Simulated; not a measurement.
# BNH (doublet): correlated methods under varied settings at distance B1–N2 = 3.354 Å

Aim: run BNH (doublet) at one geometry under a spread of methods and options, and see what each costs and gives.

The runs use an electronic-structure code, Gaussian basis; the settings change from run to run.

24 further runs of the same task are left out: 5 for a known fault of the program, 16 that didn't finish, 3 set aside as unsound or not needed.

### 1 What is computed

The geometry derives from a PBE0/def2-TZVP stationary point (not a proven minimum). One bond is set to the value named and the two fragments are kept rigid.

3 atoms, charge 0, spin multiplicity 2.

Atoms are counted from 1 here; the program's logs count them from 0.

Bond lengths: N2–H3 0.993 Å.

### 2 CISDT/STO-3G

File in.yaml:

```yaml
crystal:
  periodic: [false, false, false]
  atoms:
    - {symbol: B, position_ang: [0.000000, 0.000000, 2.566880]}
    - {symbol: N, position_ang: [0.000000, 0.000000, -0.787120]}
    - {symbol: H, position_ang: [0.000000, 0.000000, -1.779759]}
basis:
  gaussian: {orbitals: STO-3G}
magnetization: {spin_polarized: false, initial_magnetization: 1}
correlation: {active_space: {ras: {orbitals: [4, 1, 4], electrons: 9, max_holes: 3, max_particles: 3}, fixed_orbitals: true}}
```

Started as:

```bash
$ dft run in.yaml --threads 1 --pin off --events-out ev --progress --plain --max-ram 2393MiB
```

Log:

```text
Functional definition: HF
  name "HF"
  cite "Fock, Z. Phys. 61, 126 (1930) doi:10.1007/BF01340294"
  parent pbe
  exchange = exact_x
  correlation = 0
132 factors; integrals over basis functions are off by at most 1.6e-5 eV
mean field evaluation 1: about -2123.0016 eV, gradient 1.7e1 eV
mean field evaluation 2: about -2123.0144 eV, gradient 1.8e1 eV
mean field evaluation 4: about -2068.6617 eV, gradient 5.3e1 eV
mean field evaluation 8: about -2130.0277 eV, gradient 3.0e0 eV
mean field evaluation 16: about -2130.0627 eV, gradient 1.0e-6 eV
mean field evaluation 32: about -2129.9872 eV, gradient 1.0e-2 eV
mean field evaluation 64: about -2130.0534 eV, gradient 2.0e-5 eV
mean field evaluation 96: about -2130.0534 eV, gradient 3.1e-6 eV
mean field evaluation 128: about -2130.0627 eV, gradient 1.0e-6 eV
mean field -2130.06266260 eV, -78.2783590420 hartree, gradient 1.0e-6 eV, S^2 0.750000; 15 other end points of the search recorded, 0 dependent functions left out
reference -2130.06266260 eV, -78.2783590420 hartree; 7, 6 occupied and 4, 5 virtual orbitals, 132 factors
state -2135.12796460 eV, -78.4645054575 hartree
Total energy: -2135.12796460 eV, -78.4645054575 hartree
```

Wall time 0.39 s (1 thread of Arm Neoverse V2, shared host).

From the report: 961 determinants.

### 3 CASCI(3,6)/6-31G

File in.yaml:

```yaml
crystal:
  periodic: [false, false, false]
  atoms:
    - {symbol: B, position_ang: [0.000000, 0.000000, 2.566880]}
    - {symbol: N, position_ang: [0.000000, 0.000000, -0.787120]}
    - {symbol: H, position_ang: [0.000000, 0.000000, -1.779759]}
basis:
  gaussian: {orbitals: 6-31G}
magnetization: {spin_polarized: false, initial_magnetization: 1}
correlation: {active_space: {window: {electrons: 3, orbitals: 6}, fixed_orbitals: true}}
accuracy: high
```

Launched as before.

Log (excerpt; [...] marks lines left out):

```text
Functional definition: HF
  name "HF"
  cite "Fock, Z. Phys. 61, 126 (1930) doi:10.1007/BF01340294"
  parent pbe
[...]
454 factors; integrals over basis functions are off by at most 3.3e-9 eV
[...]
mean field -2159.38459856 eV, -79.3559203135 hartree, gradient 1.2e-8 eV, S^2 0.750000; 20 other end points of the search recorded, 0 dependent functions left out
reference -2159.38459856 eV, -79.3559203135 hartree; 7, 6 occupied and 13, 14 virtual orbitals, 454 factors
state -2161.37668970 eV, -79.4291283128 hartree
Total energy: -2161.37668970 eV, -79.4291283128 hartree
```

Run time: 0.39 s. Hardware: 1 thread of Arm Neoverse V2, shared host.

From the report: 22 determinants; active occupations 1.06, 1.00, 0.94, 0.00, 0.00, 0.00.

### 4 MP2 on ROHF/def2-SVP

Edit in.yaml of step 3 so:

```diff
@@ -7,5 +7,5 @@
 basis:
-  gaussian: {orbitals: 6-31G}
+  gaussian: {orbitals: def2-SVP}
 magnetization: {spin_polarized: false, initial_magnetization: 1}
-correlation: {active_space: {window: {electrons: 3, orbitals: 6}, fixed_orbitals: true}}
-accuracy: high
+correlation: {method: mp2, electrons: outside_noble_gas}
+scf: {lower_state_search: off}
```

Launched as before.

Log (excerpt; [...] marks lines left out):

```text
Functional definition: HF
  name "HF"
  cite "Fock, Z. Phys. 61, 126 (1930) doi:10.1007/BF01340294"
  parent pbe
[...]
339 factors; integrals over basis functions are off by at most 7.5e-4 eV
[...]
mean field -2157.94611196 eV, -79.3030569063 hartree, gradient 1.5e-6 eV, S^2 0.750000; 0 other end points of the search recorded, 0 dependent functions left out
2 core orbitals not correlated: weight in the atoms' cores, before any rotation towards them, 1.000 or more for the frozen orbitals, at most 0.000 for the correlated occupied ones
reference -2157.94611196 eV, -79.3030569063 hartree; 5, 4 occupied and 26, 27 virtual orbitals, 339 factors
second order -4.24018365 eV of doubles, -0.05482224 eV of singles
Total energy: -2162.24111786 eV, -79.4608954617 hartree
Checks for a lower state left out: stability, starts, cluster_reference, orbital_swaps, neighbouring_geometries, increment
```

It took 0.09 s on 1 thread of Arm Neoverse V2, shared host.

### 5 MRCISD+Q(relaxed)(1,6)/6-31G

Edit in.yaml of step 4 so:

```diff
@@ -7,5 +7,5 @@
 basis:
-  gaussian: {orbitals: def2-SVP}
+  gaussian: {orbitals: 6-31G}
 magnetization: {spin_polarized: false, initial_magnetization: 1}
-correlation: {method: mp2, electrons: outside_noble_gas}
+correlation: {method: fic_mrcisd_q_relaxed, electrons: all, active_space: {window: {electrons: 1, orbitals: 6}}}
 scf: {lower_state_search: off}
```

The command is unchanged.

Log (excerpt; [...] marks lines left out):

```text
Functional definition: HF
  name "HF"
  cite "Fock, Z. Phys. 61, 126 (1930) doi:10.1007/BF01340294"
  parent pbe
[...]
290 factors; integrals over basis functions are off by at most 3.9e-4 eV
[...]
mean field -2159.36010073 eV, -79.3550200349 hartree, gradient 4.7e-6 eV, S^2 0.750000; 0 other end points of the search recorded, 0 dependent functions left out
reference -2159.36010073 eV, -79.3550200349 hartree; 7, 6 occupied and 13, 14 virtual orbitals, 290 factors
state -2159.38460424 eV, -79.3559205222 hartree
contracted CI cycle   1: correlation 0.00000000 eV, 0.0000000000 hartree, residual 1.44e1 eV
contracted CI cycle   2: correlation -3.05398412 eV, -0.1122318465 hartree, residual 3.46e0 eV
contracted CI cycle   3: correlation -3.33935156 eV, -0.1227189062 hartree, residual 1.29e0 eV
contracted CI cycle   4: correlation -3.36669500 eV, -0.1237237593 hartree, residual 5.34e-1 eV
[...]
contracted CI cycle  14: correlation -3.39464685 eV, -0.1247509708 hartree, residual 7.81e-3 eV
contracted CI cycle  15: correlation -3.39464920 eV, -0.1247510572 hartree, residual 7.34e-3 eV
contracted CI cycle  16: correlation -3.39465053 eV, -0.1247511060 hartree, residual 4.64e-3 eV
contracted CI cycle  17: correlation -3.39465112 eV, -0.1247511278 hartree, residual 3.23e-3 eV
contracted CI cycle  18: correlation -3.39465154 eV, -0.1247511430 hartree, residual 3.22e-3 eV
contracted CI cycle  19: correlation -3.39465172 eV, -0.1247511496 hartree, residual 1.37e-3 eV
contracted CI cycle  20: correlation -3.39465176 eV, -0.1247511511 hartree, residual 7.38e-4 eV
state -2159.38460424 eV, -79.3559205222 hartree; corrected -2163.15109575 eV, -79.4943365325 hartree
WARN: 5 active orbitals are nearly empty or full. The corrections depend on them more than the energy does, and are more stable in an active space without them
Total energy: -2163.15109575 eV, -79.4943365325 hartree
Checks for a lower state left out: stability, starts, cluster_reference, orbital_swaps, neighbouring_geometries, increment
```

Run time: 1.1 s. Hardware: 1 thread of Arm Neoverse V2, shared host.

From the report: 3 determinants; active occupations 1.00, 0.00, 0.00, 0.00, 0.00, 0.00. The report marks this result as in doubt.

### 6 NEVPT2(1,2)/6-31G

Edit in.yaml of step 5 so:

```diff
@@ -9,3 +9,3 @@
 magnetization: {spin_polarized: false, initial_magnetization: 1}
-correlation: {method: fic_mrcisd_q_relaxed, electrons: all, active_space: {window: {electrons: 1, orbitals: 6}}}
-scf: {lower_state_search: off}
+correlation: {method: sc_nevpt2, electrons: valence, active_space: {window: {electrons: 1, orbitals: 2}, states: [{multiplicity: 2, weights: [1, 1]}]}}
+output: {forces: true}
```

The command is unchanged.

Log (excerpt; [...] marks lines left out):

```text
Functional definition: HF
  name "HF"
  cite "Fock, Z. Phys. 61, 126 (1930) doi:10.1007/BF01340294"
  parent pbe
[...]
441 factors; integrals over basis functions are off by at most 3.2e-8 eV
[...]
mean field -2159.38459855 eV, -79.3559203134 hartree, gradient 1.7e-6 eV, S^2 0.750000; 20 other end points of the search recorded, 0 dependent functions left out
reference -2159.38459855 eV, -79.3559203134 hartree; 7, 6 occupied and 13, 14 virtual orbitals, 441 factors
state -2159.38458839 eV, -79.3559199397 hartree
state -2159.36008519 eV, -79.3550194640 hartree
state -2159.38458839 eV, -79.3559199397 hartree; corrected -2161.85592927 eV, -79.4467400422 hartree
state -2159.36008519 eV, -79.3550194640 hartree; corrected -2161.83014183 eV, -79.4457923713 hartree
[...]
Total energy: -2161.84303555 eV, -79.4462662067 hartree
Atom 0 at     0.000000     0.000000     2.566880 Å, force     0.000000    -0.000000    -0.039131 eV/Å
Atom 1 at     0.000000     0.000000    -0.787120 Å, force    -0.000000     0.000000     2.621531 eV/Å
Atom 2 at     0.000000     0.000000    -1.779759 Å, force     0.000000     0.000000    -2.582400 eV/Å
Dipole moment:    -0.000000    -0.000000    -0.463926 e Å
```

It took 0.69 s on 1 thread of Arm Neoverse V2, shared host.

From the report: 2 determinants; active occupations (of the averaged states) 0.50, 0.50.

### 7 CCSD on ROHF/def2-SVPD

File in.yaml:

```yaml
crystal:
  periodic: [false, false, false]
  atoms:
    - {symbol: B, position_ang: [0.000000, 0.000000, 2.566880]}
    - {symbol: N, position_ang: [0.000000, 0.000000, -0.787120]}
    - {symbol: H, position_ang: [0.000000, 0.000000, -1.779759]}
basis:
  gaussian: {orbitals: def2-SVPD}
magnetization: {spin_polarized: false, initial_magnetization: 1}
correlation: {method: ccsd, electrons: outside_noble_gas}
```

Launched as before.

Log (excerpt; [...] marks lines left out):

```text
Functional definition: HF
  name "HF"
  cite "Fock, Z. Phys. 61, 126 (1930) doi:10.1007/BF01340294"
  parent pbe
[...]
474 factors; integrals over basis functions are off by at most 1.3e-3 eV
[...]
mean field -2158.12263339 eV, -79.3095439491 hartree, gradient 6.3e-7 eV, S^2 0.750000; 20 other end points of the search recorded, 0 dependent functions left out
[...]
determinant -2158.12263339 eV, -79.3095439491 hartree, with singles and doubles -2164.12592822 eV, -79.5301609647 hartree
determinant -2158.09530193 eV, -79.3085395363 hartree, with singles and doubles -2164.10071181 eV, -79.5292342789 hartree
determinant -2157.95603237 eV, -79.3034214745 hartree, with singles and doubles -2163.97577686 eV, -79.5246430041 hartree
determinant -2156.46570294 eV, -79.2486528781 hartree, with singles and doubles -2164.36023297 eV, -79.5387715057 hartree
[...]
determinant -2156.46570294 eV, -79.2486528781 hartree, with singles and doubles -2166.25256500 eV, -79.6083134249 hartree
determinant -2154.96832204 eV, -79.1936251449 hartree, with singles and doubles -2164.55506910 eV, -79.5459316011 hartree
determinant -2154.96832204 eV, -79.1936251449 hartree, with singles and doubles -2166.27042038 eV, -79.6089695982 hartree
unrestricted determinant -2161.13704674 eV, -79.4203215963 hartree, S^2 1.7765
2 core orbitals not correlated: weight in the atoms' cores, before any rotation towards them, 1.000 or more for the frozen orbitals, at most 0.000 for the correlated occupied ones
reference -2156.46570294 eV, -79.2486528781 hartree; 5, 4 occupied and 41, 42 virtual orbitals, 474 factors
second order -6.91844251 eV of doubles, -0.08798692 eV of singles
cycle   1  -9.78685693 eV  change    2.1e-6 eV  update   2.3e-6
cycle   2  -9.78686049 eV  change   -3.6e-6 eV  update   1.7e-6
WARN: these amplitudes may be one of several solutions (largest doubles amplitude 0.15, level shift 4.84 eV)
Total energy: -2166.25256343 eV, -79.6083133674 hartree
```

Wall time 14 s (1 thread of Arm Neoverse V2, shared host).

From the report: correlation -9.7869 eV; T1 0.435; largest double amplitude 0.15. The report flags that the cluster equations may have other roots.

### 8 CASSCF(7,4)/STO-3G

Edit in.yaml of step 7 so:

```diff
@@ -7,4 +7,7 @@
 basis:
-  gaussian: {orbitals: def2-SVPD}
+  gaussian: {orbitals: STO-3G, point_charges: [{charge: 0.50, position_ang: [3.680, -0.219, -0.535]}]}
 magnetization: {spin_polarized: false, initial_magnetization: 1}
-correlation: {method: ccsd, electrons: outside_noble_gas}
+hamiltonian: {pseudopotentials: {relativity: scalar}}
+correlation: {active_space: {window: {electrons: 7, orbitals: 4}}}
+accuracy: high
+scf: {lower_state_search: off}
```

The command is unchanged.

Log (excerpt; [...] marks lines left out):

```text
Functional definition: HF
  name "HF"
  cite "Fock, Z. Phys. 61, 126 (1930) doi:10.1007/BF01340294"
  parent pbe
[...]
159 factors; integrals over basis functions are off by at most 1.5e-8 eV
[...]
mean field -2130.87255218 eV, -78.3081219353 hartree, gradient 3.3e-8 eV, S^2 0.750000; 0 other end points of the search recorded, 0 dependent functions left out
reference -2130.87255218 eV, -78.3081219353 hartree; 7, 6 occupied and 4, 5 virtual orbitals, 159 factors
state -2130.87255218 eV, -78.3081219353 hartree
Total energy: -2130.87255218 eV, -78.3081219353 hartree
Relativity: scalar
Checks for a lower state left out: stability, starts, cluster_reference, orbital_swaps, neighbouring_geometries, increment
```

Run time: 0.06 s. Hardware: 1 thread of Arm Neoverse V2, shared host.

From the report: 4 determinants; active occupations 2.00, 2.00, 2.00, 1.00. With so small a space the active step adds no correlation: the energy is the mean field's.

### 9 MRCISD+Q(7,6)/6-31G

File in.yaml:

```yaml
crystal:
  periodic: [false, false, false]
  atoms:
    - {symbol: B, position_ang: [0.000000, 0.000000, 2.566880]}
    - {symbol: N, position_ang: [0.000000, 0.000000, -0.787120]}
    - {symbol: H, position_ang: [0.000000, 0.000000, -1.779759]}
basis:
  gaussian: {orbitals: 6-31G, point_charges: [{charge: -1.00, position_ang: [4.041, 0.772, -0.142]}]}
magnetization: {spin_polarized: false, initial_magnetization: 1}
correlation: {method: fic_mrcisd_q, electrons: outside_noble_gas, active_space: {window: {electrons: 7, orbitals: 6}, states: [{multiplicity: 2, weights: [0.5, 1, 0.5, 1]}, {multiplicity: 4, weights: [1]}]}}
```

Same command.

Log (excerpt; [...] marks lines left out):

```text
Functional definition: HF
  name "HF"
  cite "Fock, Z. Phys. 61, 126 (1930) doi:10.1007/BF01340294"
  parent pbe
[...]
441 factors; integrals over basis functions are off by at most 3.2e-8 eV
[...]
mean field -2159.47543528 eV, -79.3592585015 hartree, gradient 7.4e-6 eV, S^2 0.750000; 14 other end points of the search recorded, 0 dependent functions left out
reference -2159.47543528 eV, -79.3592585015 hartree; 7, 6 occupied and 13, 14 virtual orbitals, 441 factors
state -2162.68272318 eV, -79.4771241579 hartree
state -2162.59157759 eV, -79.4737746190 hartree
state -2160.79974077 eV, -79.4079258307 hartree
state -2160.79307788 eV, -79.4076809740 hartree
contracted CI cycle   1: correlation 0.00000000 eV, 0.0000000000 hartree, residual 1.23e1 eV
contracted CI cycle   2: correlation -2.33981807 eV, -0.0859867282 hartree, residual 2.52e0 eV
[...]
contracted CI cycle   2: correlation -2.33757267 eV, -0.0859042113 hartree, residual 2.51e0 eV
contracted CI cycle   3: correlation -2.48922501 eV, -0.0914773318 hartree, residual 7.92e-1 eV
contracted CI cycle   4: correlation -2.50523203 eV, -0.0920655789 hartree, residual 3.19e-1 eV
contracted CI cycle   5: correlation -2.50738942 eV, -0.0921448615 hartree, residual 9.38e-2 eV
contracted CI cycle   6: correlation -2.50755744 eV, -0.0921510361 hartree, residual 2.79e-2 eV
contracted CI cycle   7: correlation -2.50757293 eV, -0.0921516055 hartree, residual 9.18e-3 eV
contracted CI cycle   8: correlation -2.50757468 eV, -0.0921516700 hartree, residual 3.90e-3 eV
contracted CI cycle   9: correlation -2.50757500 eV, -0.0921516817 hartree, residual 2.07e-3 eV
contracted CI cycle  10: correlation -2.50757511 eV, -0.0921516855 hartree, residual 1.03e-3 eV
state -2162.67754040 eV, -79.4769336942 hartree; corrected -2165.32986740 eV, -79.5744049138 hartree
Total energy: -2164.57291642 eV, -79.5465874781 hartree
```

Run time: 2.5 s. Hardware: 1 thread of Arm Neoverse V2, shared host.

From the report: 300 determinants; active occupations (of the averaged states) 2.00, 1.93, 1.02, 0.98, 0.77, 0.30.

### 10 CCSD(T) on ROHF/def2-SVPD

File in.yaml:

```yaml
crystal:
  periodic: [false, false, false]
  atoms:
    - {symbol: B, position_ang: [0.000000, 0.000000, 2.566880]}
    - {symbol: N, position_ang: [0.000000, 0.000000, -0.787120]}
    - {symbol: H, position_ang: [0.000000, 0.000000, -1.779759]}
basis:
  gaussian: {orbitals: def2-SVPD}
magnetization: {spin_polarized: false, initial_magnetization: 1}
correlation: {method: ccsd_t, electrons: all}
```

Launched as before.

Log (excerpt; [...] marks lines left out):

```text
Functional definition: HF
  name "HF"
  cite "Fock, Z. Phys. 61, 126 (1930) doi:10.1007/BF01340294"
  parent pbe
[...]
474 factors; integrals over basis functions are off by at most 1.3e-3 eV
[...]
mean field -2158.12263339 eV, -79.3095439491 hartree, gradient 6.3e-7 eV, S^2 0.750000; 20 other end points of the search recorded, 0 dependent functions left out
[...]
determinant -2158.12263339 eV, -79.3095439491 hartree, with singles and doubles -2164.21562468 eV, -79.5334572488 hartree
determinant -2158.09530193 eV, -79.3085395363 hartree, with singles and doubles -2164.18976809 eV, -79.5325070368 hartree
determinant -2157.95603237 eV, -79.3034214745 hartree, with singles and doubles -2164.06470563 eV, -79.5279110762 hartree
determinant -2156.46570294 eV, -79.2486528781 hartree, with singles and doubles -2164.44685221 eV, -79.5419547041 hartree
[...]
determinant -2156.46570294 eV, -79.2486528781 hartree, with singles and doubles -2166.34270012 eV, -79.6116258297 hartree
determinant -2156.46570294 eV, -79.2486528781 hartree, with singles and doubles -2166.34270209 eV, -79.6116259019 hartree
determinant -2154.96832204 eV, -79.1936251449 hartree, with singles and doubles -2164.64335796 eV, -79.5491761571 hartree
determinant -2154.96832204 eV, -79.1936251449 hartree, with singles and doubles -2166.36129637 eV, -79.6123092291 hartree
unrestricted determinant -2161.13704674 eV, -79.4203215963 hartree, S^2 1.7765
reference -2156.46570294 eV, -79.2486528781 hartree; 7, 6 occupied and 41, 42 virtual orbitals, 474 factors
second order -7.02026407 eV of doubles, -0.08866284 eV of singles
cycle   1  -9.87699516 eV  change    2.0e-6 eV  update   2.3e-6
cycle   2  -9.87699851 eV  change   -3.4e-6 eV  update   1.7e-6
perturbative correction -0.26351210 eV, -0.0096838910 hartree
WARN: these amplitudes may be one of several solutions (largest doubles amplitude 0.15, level shift 4.84 eV)
Total energy: -2166.60621355 eV, -79.6213097694 hartree
```

Wall time 21 s (1 thread of Arm Neoverse V2, shared host).

From the report: correlation -10.1405 eV; T1 0.362; largest double amplitude 0.15. The report flags that the cluster equations may have other roots.

### 11 All runs side by side

Where basis and cores are those of an earlier FCI/6-31G run (-2165.3076 eV), and the state is the same kind, the miss against it is given. † marks a result that the program doubts.

| level | correlated | functions | energy (eV) | from FCI (meV) | time |
| --- | --- | --- | --- | --- | --- |
| CISDT/STO-3G | outside noble gas | 11 | -2135.1280 |  | 0.39 s |
| CASCI(3,6)/6-31G |  | 20 | -2161.3767 | 3930.9 | 0.39 s |
| MP2 on ROHF/def2-SVP | outside noble gas | 33 | -2162.2411 |  | 0.09 s |
| MRCISD+Q(relaxed)(1,6)/6-31G † | all | 20 | -2163.1511 |  | 1.1 s |
| NEVPT2(1,2)/6-31G (mean of several states) | valence | 20 | -2161.8430 |  | 0.69 s |
| CCSD on ROHF/def2-SVPD † | outside noble gas | 48 | -2166.2526 |  | 14 s |
| CASSCF(7,4)/STO-3G (beside a point charge, relativity set) |  | 11 | -2130.8726 |  | 0.06 s |
| MRCISD+Q(7,6)/6-31G (mean of several states, beside a point charge) | outside noble gas | 20 | -2164.5729 |  | 2.5 s |
| CCSD(T) on ROHF/def2-SVPD † | all | 48 | -2166.6062 |  | 21 s |

### 12 Summary of results

| quantity | value |
| --- | --- |
| runs | 9 |
| quickest | CASSCF(7,4)/STO-3G (beside a point charge, relativity set), 0.06 s |
| slowest | CCSD(T) on ROHF/def2-SVPD †, 21 s |

**Reading.** Total energies in different bases, with other cores or another treatment of relativity can't be set against each other. CCSD(T) on ROHF/def2-SVPD † took 351 times as long as CASSCF(7,4)/STO-3G (beside a point charge, relativity set); the jobs differ in more than the method. Hartree-Fock, CASSCF and CASCI lack dynamic correlation by design.
